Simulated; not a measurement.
System: zinc-blende CuCl. Method: r²SCAN (plane waves, PAW).

Settings: plane-wave cutoff 560 eV, 12×12×12 k mesh, Fermi–Dirac smearing 0.01 eV, no spin polarisation, scalar-relativistic PAW data made under PBE.

The volume scan:

| V (Å³/atom) | E − E_lowest (meV/atom) | P (GPa) |
|---|---|---|
| 18.067 | 13.86 | 4.11 |
| 18.452 | 5.90 | 2.57 |
| 18.836 | 1.41 | 1.20 |
| 19.220 | 0.00 | -0.01 |
| 19.605 | 1.32 | -1.08 |
| 19.989 | 5.07 | -2.02 |
| 20.374 | 10.95 | -2.86 |

Problem. Fit the third-order Birch–Murnaghan equation and give B0 and B′.

Solution. V0 = 19.218 Å³/atom, B0 = 56.9 GPa, B′ = 5.1 (fit to the energies at full precision).

Measured, for comparison: bulk modulus 38.1 GPa (temperature not stated, not corrected to a static lattice; as tabulated in Gopakumar et al. (2017), arXiv:1612.07068); equilibrium volume per atom 19.79 Å³/atom (low temperature, extrapolated to low temperature; as tabulated in arXiv:1206.3780). Computed less measured: bulk modulus +49 %, equilibrium volume per atom -2.9 %.

Static lattice: no zero-point or thermal effects.

The result took around 100 core-seconds (rough).
